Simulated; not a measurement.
Cl⁻ beside C₂H₆O: relaxation of the pair.

Input (in.yaml):

```yaml
crystal:
  periodic: [false, false, false]
  atoms:
    - {symbol: Cl, position_ang: [2.126031, 0.867309, -2.691326]}
    - {symbol: C, position_ang: [0.498911, -0.568214, 0.052009]}
    - {symbol: C, position_ang: [-0.713656, 0.341296, 0.080507]}
    - {symbol: O, position_ang: [-1.601559, 0.101797, 1.198550]}
    - {symbol: H, position_ang: [1.134623, -0.293407, -0.825689]}
    - {symbol: H, position_ang: [0.199402, -1.633044, -0.018069]}
    - {symbol: H, position_ang: [1.113695, -0.432589, 0.968882]}
    - {symbol: H, position_ang: [-1.333005, 0.190945, -0.824843]}
    - {symbol: H, position_ang: [-0.385460, 1.404073, 0.072157]}
    - {symbol: H, position_ang: [-1.038981, 0.021933, 1.987925]}
basis:
  gaussian: {orbitals: def2-TZVPD}
total_charge: -1
hamiltonian: {xc: pbe0, dispersion: d4}
relax: {f_tol: 0.005, max_steps: 200}
```

Run by:

```bash
dft run in.yaml --threads 4 --pin off --events-out ev --progress --plain --max-ram 9574MiB
```

The run's output:

```
Functional definition: PBE0
  name "PBE0"
  cite "Adamo & Barone, J. Chem. Phys. 110, 6158 (1999) doi:10.1063/1.478522"
  cite "Perdew, Burke & Ernzerhof, Phys. Rev. Lett. 77, 3865 (1996) doi:10.1103/PhysRevLett.77.3865"
  parent pbe
  parameter a = 0.25
  parameter kappa = 0.804
  parameter beta = 0.06672455060314922
  exchange = (1 - a)*pbe_x(kappa = kappa, mu = beta*pi^2/3) + a*exact_x
  correlation = pbe_c(beta = beta)
1146 factors; their error is unknown
mean field evaluation 1: about -16733.9873 eV, gradient 3.4e1 eV
mean field evaluation 2: about -16733.6868 eV, gradient 3.6e1 eV
mean field evaluation 4: about -16736.6576 eV, gradient 1.9e0 eV
mean field evaluation 8: about -16736.6807 eV, gradient 5.5e-2 eV
mean field evaluation 16: about -16736.6807 eV, gradient 3.1e-5 eV
mean field -16736.68069922 eV, -615.0616711668 hartree, gradient 3.1e-5 eV, S^2 0.000000; 0 other end points of the search recorded, 0 dependent functions left out
the calculation of the forces begins
reference -16736.68074399 eV, -615.0616728119 hartree; 22, 22 occupied and 192, 192 virtual orbitals, 1146 factors
relax step   1: F+E_penalty+E_count = -16736.80793949 eV  Δ(F+E_penalty+E_count) = +0.000e0 eV  max|allowed force component| = 6.353e-1 eV/Å  Δτ_max = 0.0000 Å  (28 SCF iters, accepted)
relax step   2: F+E_penalty+E_count = -16736.83462238 eV  Δ(F+E_penalty+E_count) = -2.668e-2 eV  max|allowed force component| = 2.213e-1 eV/Å  Δτ_max = 0.0224 Å  (31 SCF iters, accepted)
relax step   3: F+E_penalty+E_count = -16736.83826616 eV  Δ(F+E_penalty+E_count) = -3.644e-3 eV  max|allowed force component| = 3.912e-2 eV/Å  Δτ_max = 0.0178 Å  (32 SCF iters, accepted)
relax step   4: F+E_penalty+E_count = -16736.83882332 eV  Δ(F+E_penalty+E_count) = -5.572e-4 eV  max|allowed force component| = 1.794e-2 eV/Å  Δτ_max = 0.0221 Å  (32 SCF iters, accepted)
relax step   5: F+E_penalty+E_count = -16736.83912286 eV  Δ(F+E_penalty+E_count) = -2.995e-4 eV  max|allowed force component| = 7.698e-3 eV/Å  Δτ_max = 0.0261 Å  (31 SCF iters, accepted)
relax step   6: F+E_penalty+E_count = -16736.83955777 eV  Δ(F+E_penalty+E_count) = -4.349e-4 eV  max|allowed force component| = 2.992e-2 eV/Å  Δτ_max = 0.0608 Å  (31 SCF iters, accepted)
relax step   7: F+E_penalty+E_count = -16736.84023130 eV  Δ(F+E_penalty+E_count) = -6.735e-4 eV  max|allowed force component| = 4.918e-2 eV/Å  Δτ_max = 0.1283 Å  (30 SCF iters, accepted)
relax step   8: F+E_penalty+E_count = -16736.84075679 eV  Δ(F+E_penalty+E_count) = -5.255e-4 eV  max|allowed force component| = 4.796e-2 eV/Å  Δτ_max = 0.0947 Å  (31 SCF iters, accepted)
relax step   9: F+E_penalty+E_count = -16736.84129818 eV  Δ(F+E_penalty+E_count) = -5.414e-4 eV  max|allowed force component| = 6.080e-2 eV/Å  Δτ_max = 0.1046 Å  (31 SCF iters, accepted)
relax step  10: F+E_penalty+E_count = -16736.84161942 eV  Δ(F+E_penalty+E_count) = -3.212e-4 eV  max|allowed force component| = 7.154e-2 eV/Å  Δτ_max = 0.0629 Å  (31 SCF iters, accepted)
relax step  11: F+E_penalty+E_count = -16736.84192245 eV  Δ(F+E_penalty+E_count) = -3.030e-4 eV  max|allowed force component| = 1.029e-1 eV/Å  Δτ_max = 0.0609 Å  (30 SCF iters, accepted)
relax step  12: F+E_penalty+E_count = -16736.84215422 eV  Δ(F+E_penalty+E_count) = -2.318e-4 eV  max|allowed force component| = 1.008e-1 eV/Å  Δτ_max = 0.0452 Å  (31 SCF iters, accepted)
relax step  13: F+E_penalty+E_count = -16736.84241342 eV  Δ(F+E_penalty+E_count) = -2.592e-4 eV  max|allowed force component| = 1.369e-1 eV/Å  Δτ_max = 0.0827 Å  (30 SCF iters, accepted)
relax step  14: F+E_penalty+E_count = -16736.84269872 eV  Δ(F+E_penalty+E_count) = -2.853e-4 eV  max|allowed force component| = 1.197e-1 eV/Å  Δτ_max = 0.0343 Å  (31 SCF iters, accepted)
relax step  15: F+E_penalty+E_count = -16736.84353054 eV  Δ(F+E_penalty+E_count) = -8.318e-4 eV  max|allowed force component| = 1.008e-1 eV/Å  Δτ_max = 0.1127 Å  (30 SCF iters, accepted)
relax step  16: F+E_penalty+E_count = -16736.84430681 eV  Δ(F+E_penalty+E_count) = -7.763e-4 eV  max|allowed force component| = 2.551e-1 eV/Å  Δτ_max = 0.1958 Å  (30 SCF iters, accepted)
relax step  17: F+E_penalty+E_count = -16736.84553774 eV  Δ(F+E_penalty+E_count) = -1.231e-3 eV  max|allowed force component| = 1.835e-1 eV/Å  Δτ_max = 0.0267 Å  (31 SCF iters, accepted)
relax step  18: F+E_penalty+E_count = -16736.84909126 eV  Δ(F+E_penalty+E_count) = -3.554e-3 eV  max|allowed force component| = 1.787e-1 eV/Å  Δτ_max = 0.1652 Å  (30 SCF iters, accepted)
relax step  19: F+E_penalty+E_count = -16736.85446532 eV  Δ(F+E_penalty+E_count) = -5.374e-3 eV  max|allowed force component| = 2.773e-1 eV/Å  Δτ_max = 0.1961 Å  (30 SCF iters, accepted)
relax step  20: F+E_penalty+E_count = -16736.86146896 eV  Δ(F+E_penalty+E_count) = -7.004e-3 eV  max|allowed force component| = 4.055e-1 eV/Å  Δτ_max = 0.1947 Å  (31 SCF iters, accepted)
relax step  21: F+E_penalty+E_count = -16736.87317004 eV  Δ(F+E_penalty+E_count) = -1.170e-2 eV  max|allowed force component| = 4.742e-1 eV/Å  Δτ_max = 0.1946 Å  (31 SCF iters, accepted)
relax step  22: F+E_penalty+E_count = -16736.89523494 eV  Δ(F+E_penalty+E_count) = -2.206e-2 eV  max|allowed force component| = 3.943e-1 eV/Å  Δτ_max = 0.1959 Å  (31 SCF iters, accepted)
relax step  23: F+E_penalty+E_count = -16736.92054317 eV  Δ(F+E_penalty+E_count) = -2.531e-2 eV  max|allowed force component| = 4.167e-1 eV/Å  Δτ_max = 0.1991 Å  (31 SCF iters, accepted)
relax step  24: F+E_penalty+E_count = -16736.95711304 eV  Δ(F+E_penalty+E_count) = -3.657e-2 eV  max|allowed force component| = 3.594e-1 eV/Å  Δτ_max = 0.1986 Å  (31 SCF iters, accepted)
relax step  25: F+E_penalty+E_count = -16737.00298547 eV  Δ(F+E_penalty+E_count) = -4.587e-2 eV  max|allowed force component| = 3.136e-1 eV/Å  Δτ_max = 0.1961 Å  (30 SCF iters, accepted)
relax step  26: F+E_penalty+E_count = -16737.06053605 eV  Δ(F+E_penalty+E_count) = -5.755e-2 eV  max|allowed force component| = 3.452e-1 eV/Å  Δτ_max = 0.1951 Å  (30 SCF iters, accepted)
relax step  27: F+E_penalty+E_count = -16737.12843969 eV  Δ(F+E_penalty+E_count) = -6.790e-2 eV  max|allowed force component| = 3.667e-1 eV/Å  Δτ_max = 0.1951 Å  (30 SCF iters, accepted)
relax step  28: F+E_penalty+E_count = -16737.19786219 eV  Δ(F+E_penalty+E_count) = -6.942e-2 eV  max|allowed force component| = 3.886e-1 eV/Å  Δτ_max = 0.1950 Å  (30 SCF iters, accepted)
relax step  29: F+E_penalty+E_count = -16737.25388654 eV  Δ(F+E_penalty+E_count) = -5.602e-2 eV  max|allowed force component| = 2.731e-1 eV/Å  Δτ_max = 0.1950 Å  (30 SCF iters, accepted)
relax step  30: F+E_penalty+E_count = -16737.27310300 eV  Δ(F+E_penalty+E_count) = -1.922e-2 eV  max|allowed force component| = 2.732e-1 eV/Å  Δτ_max = 0.1999 Å  (31 SCF iters, accepted)
relax step  31: F+E_penalty+E_count = -16737.27832707 eV  Δ(F+E_penalty+E_count) = -5.224e-3 eV  max|allowed force component| = 2.956e-1 eV/Å  Δτ_max = 0.1950 Å  (30 SCF iters, accepted)
relax step  32: F+E_penalty+E_count = -16737.28826687 eV  Δ(F+E_penalty+E_count) = -9.940e-3 eV  max|allowed force component| = 1.025e-1 eV/Å  Δτ_max = 0.0636 Å  (30 SCF iters, accepted)
relax step  33: F+E_penalty+E_count = -16737.28929158 eV  Δ(F+E_penalty+E_count) = -1.025e-3 eV  max|allowed force component| = 3.890e-2 eV/Å  Δτ_max = 0.0512 Å  (31 SCF iters, accepted)
relax step  34: F+E_penalty+E_count = -16737.28959986 eV  Δ(F+E_penalty+E_count) = -3.083e-4 eV  max|allowed force component| = 2.575e-2 eV/Å  Δτ_max = 0.0289 Å  (32 SCF iters, accepted)
relax step  35: F+E_penalty+E_count = -16737.28978980 eV  Δ(F+E_penalty+E_count) = -1.899e-4 eV  max|allowed force component| = 1.595e-2 eV/Å  Δτ_max = 0.0126 Å  (33 SCF iters, accepted)
relax step  36: F+E_penalty+E_count = -16737.28984664 eV  Δ(F+E_penalty+E_count) = -5.684e-5 eV  max|allowed force component| = 1.526e-2 eV/Å  Δτ_max = 0.0151 Å  (33 SCF iters, accepted)
relax step  37: F+E_penalty+E_count = -16737.28984948 eV  Δ(F+E_penalty+E_count) = -2.832e-6 eV  max|allowed force component| = 1.797e-2 eV/Å  Δτ_max = 0.0088 Å  (33 SCF iters, accepted)
relax step  38: F+E_penalty+E_count = -16737.28986513 eV  Δ(F+E_penalty+E_count) = -1.566e-5 eV  max|allowed force component| = 3.058e-3 eV/Å  Δτ_max = 0.0023 Å  (33 SCF iters, accepted)
Total energy: -16737.28990537 eV, -615.0840590798 hartree
Atom 0 at     1.689388     2.474310     0.334318 Å, force    -0.000185    -0.000265     0.000161 eV/Å
Atom 1 at     0.360856    -1.019591    -0.124594 Å, force     0.000669    -0.002656     0.000019 eV/Å
Atom 2 at    -0.761283     0.000435    -0.219172 Å, force     0.000257     0.001719     0.003058 eV/Å
Atom 3 at    -0.826302     0.836029     0.899771 Å, force     0.000007    -0.002022    -0.002771 eV/Å
Atom 4 at     0.378693    -1.669630    -1.007819 Å, force     0.000184     0.000175     0.000107 eV/Å
Atom 5 at     0.236283    -1.643388     0.765951 Å, force    -0.000073     0.000687    -0.000552 eV/Å
Atom 6 at     1.316337    -0.494291    -0.051878 Å, force    -0.000650     0.000546    -0.000113 eV/Å
Atom 7 at    -1.729959    -0.511934    -0.300184 Å, force     0.000026     0.000542     0.000553 eV/Å
Atom 8 at    -0.626293     0.591450    -1.137962 Å, force    -0.000211     0.000155    -0.001268 eV/Å
Atom 9 at    -0.037719     1.436708     0.841672 Å, force    -0.000024     0.001119     0.000805 eV/Å
Dipole moment:    -0.632282    -1.119543    -0.309137 e Å

[the SCF lines of later steps are left out]
```

The run took about 40 s on 4 CPU threads of an AMD EPYC 9R45 (shared host).
